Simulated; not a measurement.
# Silanol (SiH₄O): one molecule under many settings

How do the results and run time of silanol (SiH₄O) respond when the settings are drawn wide?

Program: an electronic-structure code, Gaussian basis. Level of theory: the settings change from run to run. These are calculated values, not measurements.

### 1 The molecule

The structure was relaxed beforehand with PBE0-D4 in a triple-zeta def2 set.

SMILES `O[SiH3]`, 6 atoms, charge 0, spin multiplicity 1.

Atoms are counted from 1 here; the program's logs count them from 0.

Bond lengths: O1–Si2 1.648 Å, O1–H3 0.958 Å, Si2–H4 1.489 Å, Si2–H5 1.481 Å, Si2–H6 1.489 Å. Angles: Si2–O1–H3 117.9°, O1–Si2–H4 111.7°, O1–Si2–H5 105.9°, O1–Si2–H6 111.7°, H4–Si2–H5 109.9°, H4–Si2–H6 107.9°, H5–Si2–H6 109.9°.

### 2 SPW92/def2-mTZVPP

in.yaml

```yaml
crystal:
  periodic: [false, false, false]
  atoms:
    - {symbol: O, position_ang: [0.636713, -1.030299, 0.418986]}
    - {symbol: Si, position_ang: [-0.035725, 0.346543, -0.187021]}
    - {symbol: H, position_ang: [0.069058, -1.629237, 0.904721]}
    - {symbol: H, position_ang: [-1.128311, 0.045684, -1.152772]}
    - {symbol: H, position_ang: [1.060521, 1.064945, -0.875574]}
    - {symbol: H, position_ang: [-0.602256, 1.202354, 0.891669]}
basis:
  gaussian: {orbitals: def2-mTZVPP}
hamiltonian: {xc: {name: SPW92}}
output: {forces: true}
```

The run is started by

```console
$ dft run in.yaml --threads 2 --pin off --events-out ev --progress --plain --max-ram 32768MiB --backend cpu
```

The log of the run:

```text
Functional definition: SPW92
  name "SPW92"
  cite "Dirac, Proc. Camb. Phil. Soc. 26, 376 (1930) doi:10.1017/S0305004100016108"
  cite "Slater, Phys. Rev. 81, 385 (1951) doi:10.1103/PhysRev.81.385"
  cite "Perdew & Wang, Phys. Rev. B 45, 13244 (1992) doi:10.1103/PhysRevB.45.13244"
  exchange = slater_x
  correlation = pw_c
627 factors; their error is unknown
mean field evaluation 1: about -9938.4600 eV, gradient 6.0e1 eV
mean field evaluation 2: about -9908.7933 eV, gradient 1.3e2 eV
mean field evaluation 4: about -9944.2125 eV, gradient 3.9e0 eV
mean field evaluation 8: about -9944.2557 eV, gradient 2.9e-2 eV
mean field -9944.24589913 eV, -365.4442963410 hartree, gradient 7.8e-5 eV, S^2 0.000000; 0 other end points of the search recorded, 0 dependent functions left out
the calculation of the forces begins
reference -9944.24593016 eV, -365.4442974815 hartree; 13, 13 occupied and 58, 58 virtual orbitals, 627 factors
Total energy: -9944.24593016 eV, -365.4442974815 hartree
Atom 0 at     0.636713    -1.030299     0.418986 Å, force     0.480393     0.277714    -0.281242 eV/Å
Atom 1 at    -0.035725     0.346543    -0.187021 Å, force    -0.059714     0.040564    -0.007515 eV/Å
Atom 2 at     0.069058    -1.629237     0.904721 Å, force    -0.386474    -0.451286     0.355259 eV/Å
Atom 3 at    -1.128311     0.045684    -1.152772 Å, force    -0.118529    -0.035288    -0.119247 eV/Å
Atom 4 at     1.060521     1.064945    -0.875574 Å, force     0.139852     0.065014    -0.072797 eV/Å
Atom 5 at    -0.602256     1.202354     0.891669 Å, force    -0.055528     0.103283     0.125543 eV/Å
Dipole moment:    -0.232834    -0.076701     0.103558 e Å
```

Wall time 0.55 s (2 threads, shared host).

Largest force 0.692 eV/Å, dipole 1.28 D.

### 3 wB97M-V/ANO-RCC-VTZP

This run has a grid of angular degree 47.

in.yaml, as its differences from that of step 2:

```diff
@@ -10,4 +10,3 @@
 basis:
-  gaussian: {orbitals: def2-mTZVPP}
-hamiltonian: {xc: {name: SPW92}}
-output: {forces: true}
+  gaussian: {orbitals: ANO-RCC-VTZP, final_grid: {core_spheres: 20, valence_spheres: 16, degree: 47}}
+hamiltonian: {xc: {name: wB97M-V}}
```

The command is unchanged.

The log of the run:

```text
Functional definition: wB97M-V
  name "wB97M-V"
  cite "Mardirossian & Head-Gordon, J. Chem. Phys. 144, 214110 (2016) doi:10.1063/1.4952647"
  cite "Becke, J. Chem. Phys. 107, 8554 (1997) doi:10.1063/1.475007"
  cite "Vydrov & Van Voorhis, J. Chem. Phys. 133, 244103 (2010) doi:10.1063/1.3521275"
  # Of w^i u^j: cxij and so on, Table III.
  parameter omega = 0.3/bohr
  parameter cx = 0.15
  parameter cx01 = 1.007
  parameter cx10 = 0.259
  parameter css00 = 0.443
  parameter css04 = -1.437
  parameter css10 = -4.535
  parameter css20 = -3.390
  parameter css43 = 4.278
  parameter cos00 = 1.000
  parameter cos10 = 1.358
  parameter cos20 = 2.924
  parameter cos21 = -8.812
  parameter cos60 = -1.390
  parameter cos61 = 9.142
  parameter b = 6.0
  parameter c = 0.01
  gx(w, u) = 1 - cx + cx01*u + cx10*w
  gss(w, u) = css00 + css04*u^4 + css10*w + css20*w^2 + css43*w^4*u^3
  gos(w, u) = cos00 + cos10*w + (cos20 + cos21*u)*w^2 + (cos60 + cos61*u)*w^6
  exchange = spin_sum(e_x_unif_sr(omega)*gx(b97_w, b97_u_x)) + cx*exact_x_sr(omega) + exact_x_lr(omega)
  correlation = spin_sum(e_c_pw_mod_same_spin*gss(b97_w, b97_u_same))
      + integral(e_c_pw_mod_opposite_spin*gos(b97_w_opposite, b97_u_opposite)) + vv10(b, c)
797 factors; their error is unknown
246 factors; integrals over basis functions are off by at most 1.6e-5 eV
mean field evaluation 1: about -10004.9261 eV, gradient 4.6e1 eV
mean field evaluation 2: about -10003.5199 eV, gradient 5.5e1 eV
mean field evaluation 4: about -10008.3853 eV, gradient 3.5e-1 eV
mean field evaluation 8: about -10008.4282 eV, gradient 6.0e-3 eV
mean field -10008.42819778 eV, -367.8029523121 hartree, gradient 4.0e-5 eV, S^2 0.000000; 0 other end points of the search recorded, 0 dependent functions left out
reference -10008.42825335 eV, -367.8029543542 hartree; 13, 13 occupied and 107, 107 virtual orbitals, 797 factors
Total energy: -10008.42825335 eV, -367.8029543542 hartree
Relativity: scalar
```

Run time: 4.3 s. Hardware: 2 threads, shared host.

### 4 wB97/x2c-TZVPPall

in.yaml, as its differences from that of step 3:

```diff
@@ -10,3 +10,3 @@
 basis:
-  gaussian: {orbitals: ANO-RCC-VTZP, final_grid: {core_spheres: 20, valence_spheres: 16, degree: 47}}
-hamiltonian: {xc: {name: wB97M-V}}
+  gaussian: {orbitals: x2c-TZVPPall}
+hamiltonian: {xc: {name: wB97}}
```

The command is unchanged.

The log of the run:

```text
Functional definition: wB97
  name "wB97"
  cite "Chai & Head-Gordon, J. Chem. Phys. 128, 084106 (2008) doi:10.1063/1.2834918"
  cite "Becke, J. Chem. Phys. 107, 8554 (1997) doi:10.1063/1.475007"
  parameter omega = 0.4/bohr
  parameter cx1 = 1.13116
  parameter cx2 = -2.74915
  parameter cx3 = 12.0900
  parameter cx4 = -5.71642
  parameter css1 = -2.55352
  parameter css2 = 11.8926
  parameter css3 = -26.9452
  parameter css4 = 17.0927
  parameter cos1 = 3.99051
  parameter cos2 = -17.0066
  parameter cos3 = 1.07292
  parameter cos4 = 8.88211
  # The coefficients of nought are those of the uniform gas.
  exchange = spin_sum(e_x_unif_sr(omega)*poly(b97_u_x, 1, cx1, cx2, cx3, cx4)) + exact_x_lr(omega)
  correlation = spin_sum(e_c_pw_same_spin*poly(b97_u_same, 1, css1, css2, css3, css4))
      + integral(e_c_pw_opposite_spin*poly(b97_u_opposite, 1, cos1, cos2, cos3, cos4))
689 factors; their error is unknown
236 factors; integrals over basis functions are off by at most 2.7e-5 eV
mean field evaluation 1: about -10006.1056 eV, gradient 4.6e1 eV
mean field evaluation 2: about -10005.4666 eV, gradient 5.1e1 eV
mean field evaluation 4: about -10009.4246 eV, gradient 3.8e-1 eV
mean field evaluation 8: about -10009.4126 eV, gradient 7.8e-3 eV
mean field -10009.41259207 eV, -367.8391281352 hartree, gradient 7.1e-5 eV, S^2 0.000000; 0 other end points of the search recorded, 0 dependent functions left out
reference -10009.41258294 eV, -367.8391277996 hartree; 13, 13 occupied and 116, 116 virtual orbitals, 689 factors
Total energy: -10009.41258294 eV, -367.8391277996 hartree
Relativity: scalar
```

Run time: 2.1 s. Hardware: 2 threads, shared host.

### 5 r2SCAN50/6-31G

This run has charge +1, multiplicity 2, D4 dispersion.

in.yaml, as its differences from that of step 4:

```diff
@@ -10,3 +10,6 @@
 basis:
-  gaussian: {orbitals: x2c-TZVPPall}
-hamiltonian: {xc: {name: wB97}}
+  gaussian: {orbitals: 6-31G}
+total_charge: 1
+magnetization: {spin_polarized: true, initial_magnetization: 1}
+hamiltonian: {xc: {name: r2SCAN50}, dispersion: d4}
+output: {forces: true}
```

Same command.

The log of the run:

```text
Functional definition: r2SCAN50
  name "r2SCAN50"
  cite "Bursch, Neugebauer, Ehlert & Grimme, J. Chem. Phys. 156, 134105 (2022) doi:10.1063/5.0086040"
  cite "Furness, Kaplan, Ning, Perdew & Sun, J. Phys. Chem. Lett. 11, 8208 (2020) doi:10.1021/acs.jpclett.0c02405"
  cite "Furness, Kaplan, Ning, Perdew & Sun, J. Phys. Chem. Lett. 11, 9248 (2020) doi:10.1021/acs.jpclett.0c03077"
  parent r2scan
  parameter a = 0.5
  parameter k0 = 0.174
  parameter k1 = 0.065
  parameter a1 = 4.9479
  exchange = (1 - a)*r2scan_x(k0 = k0, k1 = k1, a1 = a1) + a*exact_x
  correlation = r2scan_c
343 factors; integrals over basis functions are off by at most 2.3e-4 eV
mean field evaluation 1: about -9962.5927 eV, gradient 5.1e1 eV
mean field evaluation 2: about -9939.6251 eV, gradient 8.7e1 eV
mean field evaluation 4: about -9973.5565 eV, gradient 4.3e0 eV
mean field evaluation 8: about -9973.7818 eV, gradient 2.2e-1 eV
mean field evaluation 16: about -9973.7798 eV, gradient 1.0e-4 eV
mean field -9973.77981880 eV, -366.5296478700 hartree, gradient 2.0e-6 eV, S^2 0.771404; 2 other end points of the search recorded, 0 dependent functions left out
the calculation of the forces begins
reference -9973.77982380 eV, -366.5296480540 hartree; 13, 12 occupied and 17, 18 virtual orbitals, 343 factors
Total energy: -9973.79307514 eV, -366.5301350318 hartree
Atom 0 at     0.636713    -1.030299     0.418986 Å, force     0.665660    -2.400644     1.186035 eV/Å
Atom 1 at    -0.035725     0.346543    -0.187021 Å, force     0.165760     4.998843    -2.867944 eV/Å
Atom 2 at     0.069058    -1.629237     0.904721 Å, force     0.072548    -1.494919     0.828057 eV/Å
Atom 3 at    -1.128311     0.045684    -1.152772 Å, force    -0.472191    -0.566594     0.089349 eV/Å
Atom 4 at     1.060521     1.064945    -0.875574 Å, force    -0.090310    -0.256841     0.167731 eV/Å
Atom 5 at    -0.602256     1.202354     0.891669 Å, force    -0.341467    -0.279844     0.596772 eV/Å
Dipole moment:    -0.492034    -0.153631     0.213653 e Å
```

Run time: 2.4 s. Hardware: 2 threads, shared host.

Largest force 5.766 eV/Å, ⟨S²⟩ 0.771.

### 6 B2GP-PLYP/def2-mTZVP

Set apart from the defaults: unrestricted orbitals.

in.yaml, as its differences from that of step 5:

```diff
@@ -10,6 +10,4 @@
 basis:
-  gaussian: {orbitals: 6-31G}
-total_charge: 1
-magnetization: {spin_polarized: true, initial_magnetization: 1}
-hamiltonian: {xc: {name: r2SCAN50}, dispersion: d4}
-output: {forces: true}
+  gaussian: {orbitals: def2-mTZVP}
+magnetization: {spin_polarized: true, initial_magnetization: 0}
+hamiltonian: {xc: {name: B2GP-PLYP}}
```

Launched as before.

The log of the run:

```text
Functional definition: B2GP-PLYP
  name "B2GP-PLYP"
  cite "Karton, Tarnopolsky, Lamère, Schatz & Martin, J. Phys. Chem. A 112, 12868 (2008) doi:10.1021/jp801805p"
  cite "Becke, Phys. Rev. A 38, 3098 (1988) doi:10.1103/PhysRevA.38.3098"
  cite "Lee, Yang & Parr, Phys. Rev. B 37, 785 (1988) doi:10.1103/PhysRevB.37.785"
  parameter a = 0.65
  parameter c = 0.36
  exchange = (1 - a)*b88_x + a*exact_x
  correlation = (1 - c)*lyp_c + c*(mp2_os + mp2_ss)
539 factors; integrals over basis functions are off by at most 1.0e-3 eV
mean field evaluation 1: about -9978.2455 eV, gradient 2.9e1 eV
mean field evaluation 2: about -9978.2693 eV, gradient 2.9e1 eV
mean field evaluation 4: about -9981.0169 eV, gradient 1.2e0 eV
mean field evaluation 8: about -9981.0265 eV, gradient 6.6e-3 eV
mean field -9981.02651549 eV, -366.7959590614 hartree, gradient 7.4e-6 eV, S^2 0.000000; 0 other end points of the search recorded, 0 dependent functions left out
6 core orbitals not correlated: weight in the atoms' cores, before any rotation towards them, 1.000 or more for the frozen orbitals, at most 0.000 for the correlated occupied ones
reference -9981.02661269 eV, -366.7959626335 hartree; 7, 7 occupied and 45, 45 virtual orbitals, 539 factors
second order -9.00325636 eV of doubles, -0.00000000 eV of singles
Total energy: -9984.26778498 eV, -366.9150735183 hartree
```

Wall time 1.3 s (2 threads, shared host).

⟨S²⟩ 0.000.

(Part 1 of 2 ends here.)
